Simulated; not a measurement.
# NH₃+ (doublet): one geometry, many settings at distance N1–H2 = 1.120 Å

Aim: run NH₃+ (doublet) at one geometry under a spread of methods and options, and see what each costs and gives.

Method: the settings change from run to run; program: unnamed code, Gaussian basis.

14 further runs of the same task are left out: 8 that didn't finish, 6 set aside as unsound or not needed.

### 1 The system

The geometry derives from a PBE0/def2-TZVP stationary point (not a proven minimum). One bond is set to the value named and the two fragments are kept rigid.

4 atoms, charge 1, spin multiplicity 2.

Atoms are counted from 1 here; the program's logs count them from 0.

Bond lengths: N1–H2 1.120 Å, N1–H3 1.024 Å, N1–H4 1.024 Å. Angles: H2–N1–H3 120.0°, H2–N1–H4 120.0°, H3–N1–H4 120.0°.

### 2 NEVPT2(7,4)/6-31G

Contents of in.yaml:

```yaml
crystal:
  periodic: [false, false, false]
  atoms:
    - {symbol: N, position_ang: [-0.005674, -0.000076, 0.000000]}
    - {symbol: H, position_ang: [1.114225, 0.014965, -0.000076]}
    - {symbol: H, position_ang: [-0.529596, 0.879871, -0.002762]}
    - {symbol: H, position_ang: [-0.505774, -0.893776, 0.002832]}
basis:
  gaussian: {orbitals: 6-31G}
total_charge: 1
magnetization: {spin_polarized: false, initial_magnetization: 1}
correlation: {method: sc_nevpt2, electrons: outside_noble_gas, active_space: {window: {electrons: 7, orbitals: 4}, states: [{multiplicity: 2, weights: [0.5, 1, 1, 1]}], root: 0}}
output: {forces: true}
```

Run with:

```sh
$ dft run in.yaml --threads 1 --pin off --events-out ev --progress --plain --max-ram 2393MiB
```

Log:

```text
Functional definition: HF
  name "HF"
  cite "Fock, Z. Phys. 61, 126 (1930) doi:10.1007/BF01340294"
  parent pbe
  exchange = exact_x
  correlation = 0
339 factors; integrals over basis functions are off by at most 1.1e-7 eV
mean field evaluation 1: about -1518.1301 eV, gradient 2.7e1 eV
mean field evaluation 2: about -1518.1291 eV, gradient 2.7e1 eV
mean field evaluation 4: about -1519.6773 eV, gradient 1.2e0 eV
mean field evaluation 8: about -1519.6817 eV, gradient 1.8e-4 eV
mean field -1519.68170940 eV, -55.8472727432 hartree, gradient 1.3e-6 eV, S^2 0.750000; 0 other end points of the search recorded, 0 dependent functions left out
reference -1519.68170940 eV, -55.8472727432 hartree; 5, 4 occupied and 10, 11 virtual orbitals, 339 factors
state -1519.60717937 eV, -55.8445338151 hartree
state -1512.77977468 eV, -55.5936313204 hartree
state -1512.21014351 eV, -55.5726977610 hartree
state -1500.07649885 eV, -55.1267945445 hartree
state -1519.60717937 eV, -55.8445338151 hartree; corrected -1521.77915090 eV, -55.9243522965 hartree
state -1512.77977468 eV, -55.5936313204 hartree; corrected -1514.87539991 eV, -55.6706441272 hartree
state -1512.21014351 eV, -55.5726977610 hartree; corrected -1514.34175300 eV, -55.6510329650 hartree
state -1500.07649885 eV, -55.1267945445 hartree; corrected -1503.01525709 eV, -55.2347919177 hartree
the calculation of the forces begins
Total energy: -1521.77915090 eV, -55.9243522965 hartree
Atom 0 at    -0.005674    -0.000076     0.000000 Å, force     3.089033     0.041488    -0.000210 eV/Å
Atom 1 at     1.114225     0.014965    -0.000076 Å, force    -3.252912    -0.043689     0.000221 eV/Å
Atom 2 at    -0.529596     0.879871    -0.002762 Å, force     0.082310    -0.026448     0.000081 eV/Å
Atom 3 at    -0.505774    -0.893776     0.002832 Å, force     0.081570     0.028649    -0.000092 eV/Å
Dipole moment:     0.039876     0.000536    -0.000003 e Å
```

Run time: 0.18 s. Hardware: 1 thread of Arm Neoverse V1, shared host.

From the report: 1 determinant; active occupations (of the averaged states) 1.86, 1.71, 1.71, 1.71.

### 3 CISDT/STO-3G

Contents of in.yaml:

```yaml
crystal:
  periodic: [false, false, false]
  atoms:
    - {symbol: N, position_ang: [-0.005674, -0.000076, 0.000000]}
    - {symbol: H, position_ang: [1.114225, 0.014965, -0.000076]}
    - {symbol: H, position_ang: [-0.529596, 0.879871, -0.002762]}
    - {symbol: H, position_ang: [-0.505774, -0.893776, 0.002832]}
basis:
  gaussian: {orbitals: STO-3G}
total_charge: 1
magnetization: {spin_polarized: false, initial_magnetization: 1}
correlation: {active_space: {ras: {orbitals: [4, 1, 3], electrons: 9, max_holes: 3, max_particles: 3}, fixed_orbitals: true}}
scf: {lower_state_search: full}
```

The command is unchanged.

Log:

```text
Functional definition: HF
  name "HF"
  cite "Fock, Z. Phys. 61, 126 (1930) doi:10.1007/BF01340294"
  parent pbe
  exchange = exact_x
  correlation = 0
100 factors; integrals over basis functions are off by at most 5.6e-6 eV
mean field evaluation 1: about -1501.8019 eV, gradient 8.0e0 eV
mean field evaluation 2: about -1501.8073 eV, gradient 8.0e0 eV
mean field evaluation 4: about -1501.9937 eV, gradient 6.9e-2 eV
mean field evaluation 8: about -1501.9935 eV, gradient 1.5e-5 eV
mean field evaluation 16: about -1501.9561 eV, gradient 3.0e0 eV
mean field evaluation 32: about -1501.9935 eV, gradient 9.1e-5 eV
mean field -1501.99347595 eV, -55.1972421533 hartree, gradient 1.8e-7 eV, S^2 0.750000; 3 other end points of the search recorded, 0 dependent functions left out
reference -1501.99347595 eV, -55.1972421533 hartree; 5, 4 occupied and 3, 4 virtual orbitals, 100 factors
state -1503.71720704 eV, -55.2605881025 hartree
Total energy: -1503.71720704 eV, -55.2605881025 hartree
```

Wall time 0.12 s (1 thread of Arm Neoverse V1, shared host).

From the report: 524 determinants.

### 4 MP2 on UHF/6-31G

Contents of in.yaml:

```yaml
crystal:
  periodic: [false, false, false]
  atoms:
    - {symbol: N, position_ang: [-0.005674, -0.000076, 0.000000]}
    - {symbol: H, position_ang: [1.114225, 0.014965, -0.000076]}
    - {symbol: H, position_ang: [-0.529596, 0.879871, -0.002762]}
    - {symbol: H, position_ang: [-0.505774, -0.893776, 0.002832]}
basis:
  gaussian: {orbitals: 6-31G}
total_charge: 1
magnetization: {spin_polarized: true, initial_magnetization: 1}
hamiltonian: {pseudopotentials: {relativity: none}}
correlation: {method: mp2, electrons: outside_noble_gas}
output: {forces: true}
```

Same command.

Log, cut to the lines that bear on the results:

```text
Functional definition: HF
  name "HF"
  cite "Fock, Z. Phys. 61, 126 (1930) doi:10.1007/BF01340294"
  parent pbe
[...]
228 factors; integrals over basis functions are off by at most 2.8e-4 eV
[...]
mean field -1519.77411070 eV, -55.8506684283 hartree, gradient 9.2e-7 eV, S^2 0.761975; 0 other end points of the search recorded, 0 dependent functions left out
1 core orbitals not correlated: weight in the atoms' cores, before any rotation towards them, 1.000 or more for the frozen orbitals, at most 0.000 for the correlated occupied ones
reference -1519.77411070 eV, -55.8506684283 hartree; 4, 3 occupied and 10, 11 virtual orbitals, 228 factors
second order -2.42358457 eV of doubles, -0.00000000 eV of singles
[...]
Total energy: -1522.19769527 eV, -55.9397335186 hartree
Atom 0 at    -0.005674    -0.000076     0.000000 Å, force     3.021249     0.040578    -0.000205 eV/Å
Atom 1 at     1.114225     0.014965    -0.000076 Å, force    -3.056453    -0.041050     0.000208 eV/Å
Atom 2 at    -0.529596     0.879871    -0.002762 Å, force     0.016439     0.086884    -0.000274 eV/Å
Atom 3 at    -0.505774    -0.893776     0.002832 Å, force     0.018766    -0.086411     0.000272 eV/Å
Dipole moment:     0.035655     0.000479    -0.000002 e Å
```

Wall time 0.12 s (1 thread of Arm Neoverse V1, shared host).

From the report: ⟨S²⟩ of the determinant 0.762 (pure doublet: 0.75).

### 5 CASCI(7,6)/STO-3G

Contents of in.yaml:

```yaml
crystal:
  periodic: [false, false, false]
  atoms:
    - {symbol: N, position_ang: [-0.005674, -0.000076, 0.000000]}
    - {symbol: H, position_ang: [1.114225, 0.014965, -0.000076]}
    - {symbol: H, position_ang: [-0.529596, 0.879871, -0.002762]}
    - {symbol: H, position_ang: [-0.505774, -0.893776, 0.002832]}
basis:
  gaussian: {orbitals: STO-3G}
total_charge: 1
magnetization: {spin_polarized: false, initial_magnetization: 1}
correlation: {active_space: {window: {electrons: 7, orbitals: 6}, fixed_orbitals: true}}
output: {forces: true}
```

The command is unchanged.

Log, cut to the lines that bear on the results:

```text
Functional definition: HF
  name "HF"
  cite "Fock, Z. Phys. 61, 126 (1930) doi:10.1007/BF01340294"
  parent pbe
[...]
100 factors; integrals over basis functions are off by at most 5.6e-6 eV
[...]
mean field -1501.99347595 eV, -55.1972421533 hartree, gradient 1.8e-7 eV, S^2 0.750000; 0 other end points of the search recorded, 0 dependent functions left out
reference -1501.99347595 eV, -55.1972421533 hartree; 5, 4 occupied and 3, 4 virtual orbitals, 100 factors
state -1502.98432218 eV, -55.2336550808 hartree
[...]
Total energy: -1502.98432218 eV, -55.2336550808 hartree
Atom 0 at    -0.005674    -0.000076     0.000000 Å, force     3.605725     0.048427    -0.000245 eV/Å
Atom 1 at     1.114225     0.014965    -0.000076 Å, force    -1.845955    -0.024793     0.000126 eV/Å
Atom 2 at    -0.529596     0.879871    -0.002762 Å, force    -0.904970     1.855916    -0.005831 eV/Å
Atom 3 at    -0.505774    -0.893776     0.002832 Å, force    -0.854799    -1.879551     0.005951 eV/Å
Dipole moment:     0.014663     0.000197    -0.000001 e Å
```

Run time: 0.09 s. Hardware: 1 thread of Arm Neoverse V1, shared host.

From the report: 74 determinants; active occupations 2.00, 1.99, 1.97, 1.00, 0.03, 0.01.

### 6 CISDTQ/6-31G

in.yaml, as its differences from that of step 5:

```diff
@@ -8,6 +8,8 @@
 basis:
-  gaussian: {orbitals: STO-3G}
+  gaussian: {orbitals: 6-31G, fitting: {mean_field: def2-universal-jkfit}}
 total_charge: 1
 magnetization: {spin_polarized: false, initial_magnetization: 1}
-correlation: {active_space: {window: {electrons: 7, orbitals: 6}, fixed_orbitals: true}}
+hamiltonian: {pseudopotentials: {relativity: none}}
+correlation: {active_space: {ras: {orbitals: [3, 1, 10], electrons: 7, max_holes: 4, max_particles: 4}, fixed_orbitals: true}}
+accuracy: high
 output: {forces: true}
```

Same command.

Log, cut to the lines that bear on the results:

```text
Functional definition: HF
  name "HF"
  cite "Fock, Z. Phys. 61, 126 (1930) doi:10.1007/BF01340294"
  parent pbe
[...]
131 factors; integrals over basis functions are off by at most 4.2e-2 eV
[...]
mean field -1519.68174676 eV, -55.8472741162 hartree, gradient 4.3e-9 eV, S^2 0.750000; 0 other end points of the search recorded, 0 dependent functions left out
reference -1519.68174676 eV, -55.8472741162 hartree; 5, 4 occupied and 10, 11 virtual orbitals, 131 factors
state -1522.69304189 eV, -55.9579371712 hartree
[...]
Total energy: -1522.69304189 eV, -55.9579371712 hartree
Atom 0 at    -0.005674    -0.000076     0.000000 Å, force     2.967483     0.039855    -0.000202 eV/Å
Atom 1 at     1.114225     0.014965    -0.000076 Å, force    -2.836211    -0.038092     0.000193 eV/Å
Atom 2 at    -0.529596     0.879871    -0.002762 Å, force    -0.068845     0.238066    -0.000749 eV/Å
Atom 3 at    -0.505774    -0.893776     0.002832 Å, force    -0.062426    -0.239829     0.000758 eV/Å
Dipole moment:     0.031931     0.000429    -0.000002 e Å
```

It took 0.96 s on 1 thread of Arm Neoverse V1, shared host.

From the report: 27,038 determinants.

### 7 BCCD on UHF/cc-pVDZ

Contents of in.yaml:

```yaml
crystal:
  periodic: [false, false, false]
  atoms:
    - {symbol: N, position_ang: [-0.005674, -0.000076, 0.000000]}
    - {symbol: H, position_ang: [1.114225, 0.014965, -0.000076]}
    - {symbol: H, position_ang: [-0.529596, 0.879871, -0.002762]}
    - {symbol: H, position_ang: [-0.505774, -0.893776, 0.002832]}
basis:
  gaussian: {orbitals: cc-pVDZ, fitting: {mean_field: def2-universal-jkfit}}
total_charge: 1
magnetization: {spin_polarized: true, initial_magnetization: 1}
correlation: {method: bccd, electrons: valence}
```

Same command.

Log, cut to the lines that bear on the results:

```text
Functional definition: HF
  name "HF"
  cite "Fock, Z. Phys. 61, 126 (1930) doi:10.1007/BF01340294"
  parent pbe
[...]
131 factors; integrals over basis functions are off by at most 2.8e-1 eV
[...]
mean field -1520.51984950 eV, -55.8780738237 hartree, gradient 1.9e-6 eV, S^2 0.762337; 0 other end points of the search recorded, 0 dependent functions left out
1 core orbitals not correlated: weight in the atoms' cores, before any rotation towards them, 1.000 or more for the frozen orbitals, at most 0.000 for the correlated occupied ones
reference -1520.51984950 eV, -55.8780738237 hartree; 4, 3 occupied and 24, 25 virtual orbitals, 131 factors
second order -3.90373037 eV of doubles, -0.00000000 eV of singles
cycle   1  -4.32867959 eV  change   -4.2e-1 eV  update   3.6e-2
[...]
cycle   9  -4.48178165 eV  change   -3.8e-6 eV  update   6.3e-6
Total energy: -1525.00163115 eV, -56.0427762615 hartree
```

It took 0.39 s on 1 thread of Arm Neoverse V1, shared host.

From the report: ⟨S²⟩ of the determinant 0.762 (pure doublet: 0.75); correlation -4.4818 eV; largest double amplitude 0.04.

### 8 CASSCF(3,2)/6-31G

Contents of in.yaml:

```yaml
crystal:
  periodic: [false, false, false]
  atoms:
    - {symbol: N, position_ang: [-0.005674, -0.000076, 0.000000]}
    - {symbol: H, position_ang: [1.114225, 0.014965, -0.000076]}
    - {symbol: H, position_ang: [-0.529596, 0.879871, -0.002762]}
    - {symbol: H, position_ang: [-0.505774, -0.893776, 0.002832]}
basis:
  gaussian: {orbitals: 6-31G}
total_charge: 1
magnetization: {spin_polarized: false, initial_magnetization: 1}
correlation: {active_space: {window: {electrons: 3, orbitals: 2}}}
accuracy: high
```

The command is unchanged.

Log:

```text
Functional definition: HF
  name "HF"
  cite "Fock, Z. Phys. 61, 126 (1930) doi:10.1007/BF01340294"
  parent pbe
  exchange = exact_x
  correlation = 0
348 factors; integrals over basis functions are off by at most 3.1e-9 eV
mean field evaluation 1: about -1518.1301 eV, gradient 2.7e1 eV
mean field evaluation 2: about -1518.1291 eV, gradient 2.7e1 eV
mean field evaluation 4: about -1519.6773 eV, gradient 1.2e0 eV
mean field evaluation 8: about -1519.6817 eV, gradient 1.8e-4 eV
mean field -1519.68170942 eV, -55.8472727440 hartree, gradient 1.1e-8 eV, S^2 0.750000; 0 other end points of the search recorded, 0 dependent functions left out
reference -1519.68170942 eV, -55.8472727440 hartree; 5, 4 occupied and 10, 11 virtual orbitals, 348 factors
state -1519.68170942 eV, -55.8472727440 hartree
Total energy: -1519.68170942 eV, -55.8472727440 hartree
```

It took 0.12 s on 1 thread of Arm Neoverse V1, shared host.

From the report: 2 determinants; active occupations 2.00, 1.00. With so small a space the active step adds no correlation: the energy is the mean field's.

### 9 FCI/6-31G

in.yaml, as its differences from that of step 8:

```diff
@@ -11,3 +11,4 @@
 magnetization: {spin_polarized: false, initial_magnetization: 1}
-correlation: {active_space: {window: {electrons: 3, orbitals: 2}}}
-accuracy: high
+correlation: {method: fci, electrons: outside_noble_gas}
+scf: {lower_state_search: light}
+output: {forces: true}
```

Launched as before.

Log, cut to the lines that bear on the results:

```text
Functional definition: HF
  name "HF"
  cite "Fock, Z. Phys. 61, 126 (1930) doi:10.1007/BF01340294"
  parent pbe
[...]
339 factors; integrals over basis functions are off by at most 1.1e-7 eV
[...]
mean field -1519.68170940 eV, -55.8472727432 hartree, gradient 1.3e-6 eV, S^2 0.750000; 0 other end points of the search recorded, 0 dependent functions left out
[...]
1 core orbitals not correlated: weight in the atoms' cores, before any rotation towards them, 1.000 or more for the frozen orbitals, at most 0.000 for the correlated occupied ones
reference -1519.68170940 eV, -55.8472727432 hartree; 4, 3 occupied and 10, 11 virtual orbitals, 339 factors
state -1522.69536291 eV, -55.9580224669 hartree
[...]
Total energy: -1522.69536291 eV, -55.9580224669 hartree
Atom 0 at    -0.005674    -0.000076     0.000000 Å, force     2.967705     0.039858    -0.000202 eV/Å
Atom 1 at     1.114225     0.014965    -0.000076 Å, force    -2.832605    -0.038044     0.000193 eV/Å
Atom 2 at    -0.529596     0.879871    -0.002762 Å, force    -0.070805     0.241411    -0.000760 eV/Å
Atom 3 at    -0.505774    -0.893776     0.002832 Å, force    -0.064295    -0.243226     0.000769 eV/Å
Dipole moment:     0.031909     0.000429    -0.000002 e Å
```

It took 1 s on 1 thread of Arm Neoverse V1, shared host.

From the report: 88,132 determinants, symmetry B1.

### 10 HF/def2-mTZVP

Contents of in.yaml:

```yaml
crystal:
  periodic: [false, false, false]
  atoms:
    - {symbol: N, position_ang: [-0.005674, -0.000076, 0.000000]}
    - {symbol: H, position_ang: [1.114225, 0.014965, -0.000076]}
    - {symbol: H, position_ang: [-0.529596, 0.879871, -0.002762]}
    - {symbol: H, position_ang: [-0.505774, -0.893776, 0.002832]}
basis:
  gaussian: {orbitals: def2-mTZVP}
total_charge: 1
magnetization: {spin_polarized: true, initial_magnetization: 1}
hamiltonian: {xc: hf}
output: {forces: true, orbitals: {seedname: orbitals}}
```

Same command.

Log, cut to the lines that bear on the results:

```text
Functional definition: HF
  name "HF"
  cite "Fock, Z. Phys. 61, 126 (1930) doi:10.1007/BF01340294"
  parent pbe
[...]
264 factors; integrals over basis functions are off by at most 1.3e-3 eV
[...]
mean field -1520.74955014 eV, -55.8865151666 hartree, gradient 1.4e-5 eV, S^2 0.763476; 0 other end points of the search recorded, 0 dependent functions left out
[...]
reference -1520.74955014 eV, -55.8865151666 hartree; 5, 4 occupied and 23, 24 virtual orbitals, 264 factors
Total energy: -1520.74955014 eV, -55.8865151666 hartree
Atom 0 at    -0.005674    -0.000076     0.000000 Å, force     3.074858     0.041298    -0.000209 eV/Å
Atom 1 at     1.114225     0.014965    -0.000076 Å, force    -3.664145    -0.049212     0.000249 eV/Å
Atom 2 at    -0.529596     0.879871    -0.002762 Å, force     0.300828    -0.456480     0.001432 eV/Å
Atom 3 at    -0.505774    -0.893776     0.002832 Å, force     0.288459     0.464394    -0.001472 eV/Å
Dipole moment:     0.036716     0.000493    -0.000002 e Å
```

It took 0.12 s on 1 thread of Arm Neoverse V1, shared host.

From the report: ⟨S²⟩ of the determinant 0.763 (pure doublet: 0.75).

### 11 The runs in one table


| level | correlated | functions | energy (eV) | from FCI (meV) | time |
| --- | --- | --- | --- | --- | --- |
| NEVPT2(7,4)/6-31G (lowest root of an average) | outside noble gas | 15 | -1521.7792 |  | 0.18 s |
| CISDT/STO-3G | all | 8 | -1503.7172 |  | 0.12 s |
| MP2 on UHF/6-31G | outside noble gas | 15 | -1522.1977 |  | 0.12 s |
| CASCI(7,6)/STO-3G |  | 8 | -1502.9843 |  | 0.09 s |
| CISDTQ/6-31G | outside noble gas | 15 | -1522.6930 |  | 0.96 s |
| BCCD on UHF/cc-pVDZ | valence | 29 | -1525.0016 |  | 0.39 s |
| CASSCF(3,2)/6-31G |  | 15 | -1519.6817 | 3013.7 | 0.12 s |
| FCI/6-31G | outside noble gas | 15 | -1522.6954 | 0.0 | 1 s |
| HF/def2-mTZVP |  | 28 | -1520.7496 |  | 0.12 s |

### 12 Summary of results

| quantity | value |
| --- | --- |
| runs | 9 |
| quickest | CASCI(7,6)/STO-3G, 0.09 s |
| slowest | FCI/6-31G, 1 s |

**Reading.** Total energies in different bases, with other cores or another treatment of relativity can't be set against each other. FCI/6-31G took 11 times as long as CASCI(7,6)/STO-3G; the jobs differ in more than the method. Hartree-Fock, CASSCF and CASCI lack dynamic correlation by design.
